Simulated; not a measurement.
In PBEsol (plane waves, PAW), EuO in the rock salt structure (Fm-3m) relaxes to a = 4.968 Å. Eu has 6 nearest neighbours from 2.48 Å (octahedral); O has 6 nearest neighbours from 2.48 Å (octahedral). Its formation energy from the elements is -2.90 eV/atom, with no fitted shifts.

Electronic character: metallic (no gap). The magnetic state found is ferromagnetic. The net moment is 3.46 μB per atom.

An equation-of-state fit gives a bulk modulus of 1110 kbar. The elastic constants imply a Debye temperature near 374 K. Bader charges are Eu +1.41, O -1.41 e.

Measured, for comparison: gap (eV) 1.12 [compiled measured gap; temperature not stated; sources disagree; as given in Manish Kothakonda, Aaron D. Kaplan, Eric B. Isaacs et al., ACS Materials Au (2022), arXiv:2208.02841] against 0.00 (no spin–orbit coupling); a (Å) 5.127 [0 K or low temperature; 10 K; as given in arXiv:1203.6771] against 4.968; B₀ (GPa) 118 [room temperature; sources disagree; as given in arXiv:1003.2039] against 111. The calculation is for a static lattice.

The PBEsol relaxation kept the symmetry of its start. The final state is ferromagnetic, chosen from 3 collinear starts compared on coarse meshes (ties went to the first, and starts can fall back to one state), not a proven ground state. Textbook magnetic order: ferromagnetic. The 4f shell is in the valence, and the state reached may lie above the lowest one. No Hubbard U is applied. As this level gives no gap, shear constants depend on the k-mesh and smearing (Fermi–Dirac, 0.1 eV here). The references are the lowest solids computed at this level, not always the standard phases (solids in place of the gases). Scalar-relativistic: spin–orbit coupling is off unless named, which matters more the heavier the elements.

Potentials: the later of the program's two PAW sets.
